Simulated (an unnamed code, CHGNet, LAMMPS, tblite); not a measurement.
# How well does each level of theory give the lattice constant a of zinc-blende HgTe?

Reference value: 6.46 Å (measured, room temperature, no zero-point or thermal correction; as tabulated in Cava et al. (2013), arXiv:1302.1059).

| level (code) | value (Å) | difference (%) |
|---|---|---|
| Stillinger–Weber CdTeZnSeHgS0.sw (LAMMPS) | 6.460 | 0.00 |
| GFN2-xTB (tblite) | 7.109 | +10.0 |
| CHGNet 0.3.0 | 6.656 | +3.03 |
| LDA (unnamed code) | 6.435 | -0.39 |
| PBE (unnamed code) | 6.650 | +2.94 |
| PBE+SOC (unnamed code) | 6.629 | +2.62 |
| PBEsol (unnamed code) | 6.509 | +0.76 |
| PBE-D3(BJ) (unnamed code) | 6.546 | +1.33 |
| r²SCAN+SOC (unnamed code) | 6.550 | +1.39 |
| r²SCAN-D4 (unnamed code) | 6.544 | +1.30 |
| r²SCAN+rVV10 (unnamed code) | 6.527 | +1.04 |
| PBE0 (unnamed code) | 6.558 | +1.52 |

Leaving aside Stillinger–Weber CdTeZnSeHgS0.sw (doubt noted below): The reference is not for a static lattice or low temperature, so close values are not ranked against it. Off by more than 1.25 %, or 1.75 % on the side where a correction would as a rule narrow the miss (bounds picked here): GFN2-xTB (+10.0 %), CHGNet 0.3.0 (+3.03 %), PBE (+2.94 %), PBE+SOC (+2.62 %), PBE0 (+1.52 %), r²SCAN+SOC (+1.39 %), PBE-D3(BJ) (+1.33 %), r²SCAN-D4 (+1.30 %).

The measured value isn't corrected to a static lattice, so vibrations enter the comparison. A static lattice is as a rule a little smaller than the measured one.  Density-functional levels without +SOC have no spin–orbit coupling. Stillinger–Weber CdTeZnSeHgS0.sw: the potential file covers more elements than this solid holds. GFN2-xTB: the cell moved over 20 % in volume from its start. GFN2-xTB: the method was fitted mainly to molecules. GFN2-xTB: the run uses a supercell at the zone centre in place of a k mesh. Cutoffs and k meshes differ between the levels. The unnamed code's density-functional and Hartree–Fock values are scalar-relativistic unless marked +SOC, with PAW data made under PBE.

Empirical potentials (Stillinger–Weber CdTeZnSeHgS0.sw) are fitted to chosen data: where that held the value shown, agreement is built in, and what lay outside the fit can be far off. Machine-learned potentials (CHGNet 0.3.0) are trained on DFT data: a solid inside that data is no test of them.

Differences are worked out from the printed values.

The unnamed code is a quantum-chemistry and plane-wave program.
